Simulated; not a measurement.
## Property card for CuCl

CuCl:
```xyz
2
Lattice="0.0000 2.6450 2.6450 2.6450 0.0000 2.6450 2.6450 2.6450 0.0000" Properties=species:S:1:pos:R:3 pbc="T T T"
Cu     0.0000     0.0000     0.0000
Cl     3.9675     3.9675     3.9675
```

Space group F-43m (No. 216), zinc blende; conventional cell a = 5.2900 Å, b = 5.2900 Å, c = 5.2900 Å, α = 90.00°, β = 90.00°, γ = 90.00°.

Method: PBEsol (plane waves, PAW). The cell and atoms are relaxed at this level. Other levels are named where they apply.

### Cell and energy

| Item | Value |
|---|---|
| Volume per atom | 18.50 Å³ |
| Density | 4.44 g/cm³ |
| Formation energy from the elements (no fitted shifts) | -0.37 eV/atom |

### Electronic structure

| Item | Result |
|---|---|
| Band gap | 0.55 eV (direct) |
| Valence-band maximum | at Γ |
| Conduction-band minimum | at Γ |
| Electron effective mass | 0.20 mₑ (isotropic) |
| Hole effective mass, band 1 of 3 at the edge | 1.3 along [100], 5.8 along [110], 2.7 along [111] (mₑ) |
| Hole effective mass, band 2 of 3 at the edge | 1.3 along [100], 1.3 along [110], 2.7 along [111] (mₑ) |
| Hole effective mass, band 3 of 3 at the edge | 0.34 along [100], 0.28 along [110], 0.27 along [111] (mₑ) |
| HSE06 gap on the PBEsol cell | 2.46 eV |

### Mechanics

| Quantity | Value |
|---|---|
| Bulk modulus (Birch–Murnaghan fit) | 62.7 GPa |
| Pressure derivative B′ | 5.1 |
| Elastic constants (relaxed ions, GPa) | C11 = 71.2, C12 = 58.5, C44 = 15.9 |
| Mechanical stability | stable (all eigenvalues of C positive) |
| Hill bulk and shear moduli | 62.8 and 11.0 GPa |
| Young's modulus | 31.1 GPa |
| Poisson's ratio | 0.42 |
| Debye temperature from the elastic constants | 201 K |
| Piezoelectric stress constants (proper, relaxed ions, C/m²) | e14 = e25 = e36 = -0.44 |

### Dielectric response

| Property | Value |
|---|---|
| Electronic dielectric constant ε∞ (DFPT) | 5.59 |
| Static dielectric constant ε0 (ions relaxed, cell fixed) | 7.90 |
| Born charges (a third of the trace) | Cu +1.05, Cl -1.05 e |
| Largest static χ(2) component | 250 pm/V |

### Phonons

| Property | Value |
|---|---|
| Highest zone-centre frequency (without LO–TO term) | 168 cm⁻¹ |
| Zone-centre stability | no imaginary mode at Γ |

Measured values beside these (the calculation is for a static lattice, so differences also hold thermal and zero-point effects unless the basis says static lattice):

```tsv
quantity	measured	PBEsol	basis and source
gap (eV)	3.39	0.55; HSE06 2.46	0 K or low temperature; 2 K; as given in arXiv:1206.3780
a (Å)	5.409	5.290	0 K or low temperature; extrapolated to low temperature; as given in arXiv:1206.3780
B₀ (GPa)	38.1	62.7	temperature not stated; as given in Abhijith M. Gopakumar, M. K. Gupta, R. Mittal et al., Physical Chemistry Chemical Physics (2017), arXiv:1612.07068
ε∞	3.61	5.59	room temperature; as given in Albert Feldman, Deane Horowitz, Journal of the Optical Society of America (1969), doi:10.1364/josa.59.001406
ΔH_f (eV/atom)	-0.71	-0.37	room temperature; 298 K; as given in CRC Handbook of Chemistry and Physics, Standard Thermodynamic Properties of Chemical Substances
```

The PBEsol relaxation kept the symmetry of its start. No spin polarisation was allowed. Signs of piezoelectric constants follow the polarity of the cell as given. The references are the lowest solids computed at this level, not always the standard phases (solids in place of the gases).

Potentials: the later of the program's two PAW sets.
